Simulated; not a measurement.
In the unnamed program at the r²SCAN level (PAW), C in the diamond structure (Fd-3m) relaxes to a = 3.560 Å. C has 4 nearest neighbours from 1.54 Å (tetrahedral).

It is gapped at this level: 4.36 eV (indirect). The valence maximum lies at Γ and the conduction minimum on the Γ–X line, 72 % of the way from Γ (6 equivalent valleys). The screened hybrid HSE06 puts the gap at 5.30 eV. Electrons at the band edge weigh 0.28, 0.28, 1.6 mₑ (principal values).

An equation-of-state fit gives a bulk modulus of 449 GPa. The relaxed-ion elastic constants in GPa are C11 = 1110, C12 = 120, C44 = 586. The elastic constants imply a Debye temperature near 2270 K.

Measured, for comparison: gap (eV) 5.48 [0 K or low temperature; as given in arXiv:1206.3780] against 4.36; HSE06 5.30; a (Å) 3.553 [static lattice; 0 K; as given in Daniel Mejia-Rodriguez, S. B. Trickey, Physical review. B. (2018), arXiv:1807.09216] against 3.560; B₀ (GPa) 455 [static lattice; 0 K; as given in Daniel Mejia-Rodriguez, S. B. Trickey, Physical review. B. (2018), arXiv:1807.09216] against 449. The calculation is for a static lattice.

The cell was relaxed with r²SCAN under the symmetry of its start.

Potentials: the earlier of the program's two PAW sets. The files were generated under PBE; for other functionals the program regenerates the frozen cores, and for LDA and PBEsol the local potential too.
